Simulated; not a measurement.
We consider rock-salt ScN, described by B3LYP (VWN-RPA form) (PAW).

Run with plane-wave cutoff 460 eV, 10×10×10 k mesh, Fermi–Dirac smearing 0.01 eV, scalar-relativistic PAW data made under PBE.

Response to compression and expansion:

| V (Å³/atom) | P (GPa) | direct gap at Γ (eV) | smallest gap on the k mesh (eV) |
|---|---|---|---|
| 10.966 | 12.08 | 4.062 | 1.288 |
| 11.188 | 7.16 | 4.028 | 1.327 |
| 11.543 | 0.24 | 3.974 | 1.384 |
| 11.832 | -4.64 | 3.929 | 1.424 |
| 12.120 | -8.95 | 3.883 | 1.460 |

The fundamental gap (1.39 eV at the equilibrium volume, on the SCF mesh) lies elsewhere than Γ–Γ.

Measured, for comparison: band gap 0.9 ± 0.1 eV (temperature not stated, no zero-point or thermal correction, indirect Γ-X, our sources range from 0.90 to 1.30; as tabulated in Qteish et al. (2006), arXiv:cond-mat/0611435).

The program is a code for electronic structure.
